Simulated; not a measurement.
# C₄H₉ClO: one molecule under many settings

Aim: run C₄H₉ClO under a spread of inputs, and see what each costs and gives.

Program: an electronic-structure code, Gaussian basis. Level of theory: the settings change from run to run. These are calculated values, not measurements.

## Step 1: The molecule

The structure was relaxed beforehand with PBE0-D4 in a triple-zeta def2 set.

SMILES `CCOCCCl`, 15 atoms, charge 0, spin multiplicity 1.

Atoms are counted from 1 here; the program's logs count them from 0.

Bond lengths: C1–C2 1.507 Å, C1–H7 1.092 Å, C1–H8 1.092 Å, C1–H9 1.092 Å, C2–O3 1.411 Å, C2–H10 1.099 Å, C2–H11 1.100 Å, O3–C4 1.402 Å, C4–C5 1.517 Å, C4–H12 1.098 Å, C4–H13 1.092 Å, C5–Cl6 1.780 Å, C5–H14 1.089 Å, C5–H15 1.089 Å. Angles: C2–C1–H7 110.6°, C2–C1–H8 110.5°, C2–C1–H9 110.3°, H7–C1–H8 108.3°, H7–C1–H9 108.5°, H8–C1–H9 108.6°, C1–C2–O3 108.5°, C1–C2–H10 110.2°, C1–C2–H11 110.7°, O3–C2–H10 110.9°, O3–C2–H11 109.5°, H10–C2–H11 107.2°, C2–O3–C4 114.3°, O3–C4–C5 111.3°, O3–C4–H12 111.3°, O3–C4–H13 107.3°, C5–C4–H12 109.8°, C5–C4–H13 109.2° and more.

## Step 2: wB97/6-31G*

This run has density fitting with def2-universal-jkfit.

File in.yaml:

```yaml
crystal:
  periodic: [false, false, false]
  atoms:
    - {symbol: C, position_ang: [0.446402, -2.343122, -0.071559]}
    - {symbol: C, position_ang: [0.664135, -0.853372, -0.015423]}
    - {symbol: O, position_ang: [-0.448278, -0.216684, -0.606024]}
    - {symbol: C, position_ang: [-0.351401, 1.181287, -0.659320]}
    - {symbol: C, position_ang: [-0.805375, 1.814932, 0.642585]}
    - {symbol: Cl, position_ang: [-0.701489, 3.587814, 0.523268]}
    - {symbol: H, position_ang: [-0.453725, -2.621279, 0.479904]}
    - {symbol: H, position_ang: [0.331385, -2.674553, -1.105215]}
    - {symbol: H, position_ang: [1.297389, -2.867102, 0.368682]}
    - {symbol: H, position_ang: [0.793291, -0.528409, 1.026755]}
    - {symbol: H, position_ang: [1.578368, -0.573158, -0.559437]}
    - {symbol: H, position_ang: [0.673043, 1.501418, -0.892090]}
    - {symbol: H, position_ang: [-1.000201, 1.520751, -1.469965]}
    - {symbol: H, position_ang: [-0.181470, 1.513867, 1.483039]}
    - {symbol: H, position_ang: [-1.842075, 1.557598, 0.854789]}
basis:
  gaussian: {orbitals: "6-31G*", fitting: {mean_field: def2-universal-jkfit}}
hamiltonian: {xc: {name: wB97}}
```

Command:

```bash
dft run in.yaml --threads 2 --pin off --events-out ev --progress --plain --max-ram 22528MiB --backend cpu
```

Log:

```text
Functional definition: wB97
  name "wB97"
  cite "Chai & Head-Gordon, J. Chem. Phys. 128, 084106 (2008) doi:10.1063/1.2834918"
  cite "Becke, J. Chem. Phys. 107, 8554 (1997) doi:10.1063/1.475007"
  parameter omega = 0.4/bohr
  parameter cx1 = 1.13116
  parameter cx2 = -2.74915
  parameter cx3 = 12.0900
  parameter cx4 = -5.71642
  parameter css1 = -2.55352
  parameter css2 = 11.8926
  parameter css3 = -26.9452
  parameter css4 = 17.0927
  parameter cos1 = 3.99051
  parameter cos2 = -17.0066
  parameter cos3 = 1.07292
  parameter cos4 = 8.88211
  # The coefficients of nought are those of the uniform gas.
  exchange = spin_sum(e_x_unif_sr(omega)*poly(b97_u_x, 1, cx1, cx2, cx3, cx4)) + exact_x_lr(omega)
  correlation = spin_sum(e_c_pw_same_spin*poly(b97_u_same, 1, css1, css2, css3, css4))
      + integral(e_c_pw_opposite_spin*poly(b97_u_opposite, 1, cos1, cos2, cos3, cos4))
667 factors; integrals over basis functions are off by at most 8.1e-2 eV
667 factors; integrals over basis functions are off by at most 1.1e-6 eV
mean field evaluation 1: about -18860.5742 eV, gradient 3.3e1 eV
mean field evaluation 2: about -18861.5851 eV, gradient 2.7e1 eV
mean field evaluation 4: about -18862.7948 eV, gradient 1.3e0 eV
mean field evaluation 8: about -18862.8020 eV, gradient 1.5e-2 eV
mean field -18862.80195431 eV, -693.1951861546 hartree, gradient 3.7e-5 eV, S^2 0.000000; 0 other end points of the search recorded, 0 dependent functions left out
reference -18862.80194611 eV, -693.1951858532 hartree; 29, 29 occupied and 83, 83 virtual orbitals, 667 factors
Total energy: -18862.80194611 eV, -693.1951858532 hartree
```

It took 4.8 s on 2 threads of AMD EPYC 7R13, shared host; peak memory 0.33 GiB.

## Step 3: CCSD/def2-TZVPP

Options: atoms shaken by 0.15 Å, finite nuclei.

File in.yaml:

```yaml
crystal:
  periodic: [false, false, false]
  atoms:
    - {symbol: C, position_ang: [0.635456, -2.289095, -0.204473]}
    - {symbol: C, position_ang: [0.644063, -0.881447, 0.171112]}
    - {symbol: O, position_ang: [-0.599725, -0.308449, -0.859841]}
    - {symbol: C, position_ang: [-0.520086, 1.208060, -0.623081]}
    - {symbol: C, position_ang: [-0.742393, 1.932279, 0.618704]}
    - {symbol: Cl, position_ang: [-0.486892, 3.540569, 0.796194]}
    - {symbol: H, position_ang: [-0.207605, -2.668418, 0.650061]}
    - {symbol: H, position_ang: [-0.062495, -2.421379, -1.109319]}
    - {symbol: H, position_ang: [1.162795, -2.954976, 0.236382]}
    - {symbol: H, position_ang: [0.415481, -0.260166, 1.063416]}
    - {symbol: H, position_ang: [1.899920, -0.404066, -0.540811]}
    - {symbol: H, position_ang: [0.699402, 1.675380, -1.024152]}
    - {symbol: H, position_ang: [-1.069741, 1.465878, -1.433779]}
    - {symbol: H, position_ang: [-0.342026, 1.583758, 1.416359]}
    - {symbol: H, position_ang: [-1.815115, 1.358655, 0.761192]}
basis:
  gaussian: {orbitals: def2-TZVPP, nuclear_model: gaussian}
hamiltonian: {xc: {name: HF}}
correlation: {method: ccsd}
```

Command:

```bash
dft run in.yaml --threads 2 --pin off --events-out ev --progress --plain --max-ram 22528MiB --backend cuda --devices 0, --max-vram 18GiB
```

Log, shortened:

```text
Functional definition: HF
  name "HF"
  cite "Fock, Z. Phys. 61, 126 (1930) doi:10.1007/BF01340294"
  parent pbe
[...]
1902 factors; integrals over basis functions are off by at most 1.1e-3 eV
[...]
mean field -18798.76506371 eV, -690.8418738307 hartree, gradient 2.2e-6 eV, S^2 0.000000; 0 other end points of the search recorded, 0 dependent functions left out
10 core orbitals not correlated: weight in the atoms' cores, before any rotation towards them, 1.000 or more for the frozen orbitals, at most 0.000 for the correlated occupied ones
reference -18798.76506371 eV, -690.8418738307 hartree; 19, 19 occupied and 294, 294 virtual orbitals, 1902 factors
second order -31.82140879 eV of doubles, -0.00000000 eV of singles
cycle   1  -32.20770517 eV  change   -3.9e-1 eV  update   1.4e-1
[...]
cycle  10  -33.34377803 eV  change   -1.4e-6 eV  update   2.7e-5
Total energy: -18832.10884174 eV, -692.0672350722 hartree
```

It took 6 s on 1 × H100 (card shared with other runs) with 2 threads of AMD EPYC 7R13, shared host; peak host memory 0.87 GiB.

T1 0.014.

## Step 4: wB97/def2-TZVPP

File in.yaml:

```yaml
crystal:
  periodic: [false, false, false]
  atoms:
    - {symbol: C, position_ang: [0.446402, -2.343122, -0.071559]}
    - {symbol: C, position_ang: [0.664135, -0.853372, -0.015423]}
    - {symbol: O, position_ang: [-0.448278, -0.216684, -0.606024]}
    - {symbol: C, position_ang: [-0.351401, 1.181287, -0.659320]}
    - {symbol: C, position_ang: [-0.805375, 1.814932, 0.642585]}
    - {symbol: Cl, position_ang: [-0.701489, 3.587814, 0.523268]}
    - {symbol: H, position_ang: [-0.453725, -2.621279, 0.479904]}
    - {symbol: H, position_ang: [0.331385, -2.674553, -1.105215]}
    - {symbol: H, position_ang: [1.297389, -2.867102, 0.368682]}
    - {symbol: H, position_ang: [0.793291, -0.528409, 1.026755]}
    - {symbol: H, position_ang: [1.578368, -0.573158, -0.559437]}
    - {symbol: H, position_ang: [0.673043, 1.501418, -0.892090]}
    - {symbol: H, position_ang: [-1.000201, 1.520751, -1.469965]}
    - {symbol: H, position_ang: [-0.181470, 1.513867, 1.483039]}
    - {symbol: H, position_ang: [-1.842075, 1.557598, 0.854789]}
basis:
  gaussian: {orbitals: def2-TZVPP}
hamiltonian: {xc: {name: wB97}}
```

Same command.

Log, shortened:

```text
Functional definition: wB97
  name "wB97"
  cite "Chai & Head-Gordon, J. Chem. Phys. 128, 084106 (2008) doi:10.1063/1.2834918"
  cite "Becke, J. Chem. Phys. 107, 8554 (1997) doi:10.1063/1.475007"
[...]
  # The coefficients of nought are those of the uniform gas.
[...]
      + integral(e_c_pw_opposite_spin*poly(b97_u_opposite, 1, cos1, cos2, cos3, cos4))
1696 factors; their error is unknown
509 factors; integrals over basis functions are off by at most 2.9e-5 eV
[...]
mean field -18866.25455886 eV, -693.3220670316 hartree, gradient 4.0e-5 eV, S^2 0.000000; 0 other end points of the search recorded, 0 dependent functions left out
reference -18866.25454679 eV, -693.3220665878 hartree; 29, 29 occupied and 294, 294 virtual orbitals, 1696 factors
Total energy: -18866.25454679 eV, -693.3220665878 hartree
```

It took 3.1 s on 1 × H100 (card shared with other runs) with 2 threads of AMD EPYC 7R13, shared host; peak host memory 0.94 GiB.

## Step 5: wB97/cc-pVTZ

in.yaml, as its differences from that of step 4:

```diff
@@ -19,3 +19,3 @@
 basis:
-  gaussian: {orbitals: def2-TZVPP}
+  gaussian: {orbitals: cc-pVTZ}
 hamiltonian: {xc: {name: wB97}}
```

Launched as before.

Log, shortened:

```text
Functional definition: wB97
  name "wB97"
  cite "Chai & Head-Gordon, J. Chem. Phys. 128, 084106 (2008) doi:10.1063/1.2834918"
  cite "Becke, J. Chem. Phys. 107, 8554 (1997) doi:10.1063/1.475007"
[...]
  # The coefficients of nought are those of the uniform gas.
[...]
      + integral(e_c_pw_opposite_spin*poly(b97_u_opposite, 1, cos1, cos2, cos3, cos4))
1636 factors; their error is unknown
509 factors; integrals over basis functions are off by at most 3.1e-5 eV
[...]
mean field -18866.15083882 eV, -693.3182553904 hartree, gradient 4.6e-5 eV, S^2 0.000000; 0 other end points of the search recorded, 0 dependent functions left out
reference -18866.15082699 eV, -693.3182549554 hartree; 29, 29 occupied and 281, 281 virtual orbitals, 1636 factors
Total energy: -18866.15082699 eV, -693.3182549554 hartree
```

It took 4.4 s on 1 × H100 (card shared with other runs) with 2 threads of AMD EPYC 7R13, shared host; peak host memory 0.93 GiB.

## Step 6: BHLYP/def2-TZVP

Set apart from the defaults: D3(BJ) with three-body dispersion.

in.yaml, as its differences from that of step 5:

```diff
@@ -19,3 +19,3 @@
 basis:
-  gaussian: {orbitals: cc-pVTZ}
-hamiltonian: {xc: {name: wB97}}
+  gaussian: {orbitals: def2-TZVP}
+hamiltonian: {xc: {name: BHLYP}, dispersion: d3bjatm}
```

Command:

```bash
dft run in.yaml --threads 2 --pin off --events-out ev --progress --plain --max-ram 22528MiB --backend cpu
```

Log:

```text
Functional definition: BHLYP
  name "BHLYP"
  cite "Becke, J. Chem. Phys. 98, 1372 (1993) doi:10.1063/1.464304"
  cite "Becke, Phys. Rev. A 38, 3098 (1988) doi:10.1103/PhysRevA.38.3098"
  cite "Lee, Yang & Parr, Phys. Rev. B 37, 785 (1988) doi:10.1103/PhysRevB.37.785"
  parameter a = 0.5
  exchange = (1 - a)*b88_x + a*exact_x
  correlation = lyp_c
1746 factors; their error is unknown
mean field evaluation 1: about -18857.4221 eV, gradient 5.2e1 eV
mean field evaluation 2: about -18858.6411 eV, gradient 4.7e1 eV
mean field evaluation 4: about -18863.3376 eV, gradient 2.7e0 eV
mean field evaluation 8: about -18863.3539 eV, gradient 3.4e-2 eV
mean field evaluation 16: about -18863.4349 eV, gradient 5.9e-5 eV
mean field -18863.43490623 eV, -693.2184467084 hartree, gradient 5.9e-5 eV, S^2 0.000000; 0 other end points of the search recorded, 0 dependent functions left out
reference -18863.43512022 eV, -693.2184545725 hartree; 29, 29 occupied and 217, 217 virtual orbitals, 1746 factors
Total energy: -18863.82265363 eV, -693.2326961627 hartree
```

Run time: 5.5 s. Hardware: 2 threads of AMD EPYC 7R13, shared host; peak memory 0.58 GiB.

[end of part 1 of 2]
